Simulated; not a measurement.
System: hcp Tl. Method: PBE (PAW).

Settings: plane-wave cutoff 520 eV, 18×18×10 k mesh (along the axes of the cell as run), Fermi–Dirac smearing 0.05 eV, scalar-relativistic PAW data made under PBE.

Computed points:

| V (Å³/atom) | E − E_lowest (meV/atom) |
|---|---|
| 30.162 | 4.60 |
| 30.790 | 1.13 |
| 31.418 | 0.00 |
| 32.047 | 0.94 |
| 32.675 | 3.69 |

**Question.** Estimate the bulk modulus and its pressure derivative from these points.

**Answer.** V0 = 31.433 Å³/atom, B0 = 26.2 GPa, B′ = 5.5 (fit to the energies at full precision).

Shape and atoms are relaxed at each volume.

Measured, for comparison: bulk modulus 37.4 GPa, equilibrium volume per atom 27.99 Å³/atom (copied from a table, unchecked, extrapolated to 0 K and zero-point effects removed; as tabulated in Lejaeghere et al. (2013), arXiv:1204.2733). Computed less measured: bulk modulus not scored (unchecked), equilibrium volume per atom not scored (unchecked).

Note: the volume computed with scalar-relativistic PBE is over a tenth larger than the tabulated measured one for the same hcp phase.

Spin–orbit coupling is not included; it can shift volumes and moduli of such heavy elements.

Static lattice: no zero-point or thermal effects.
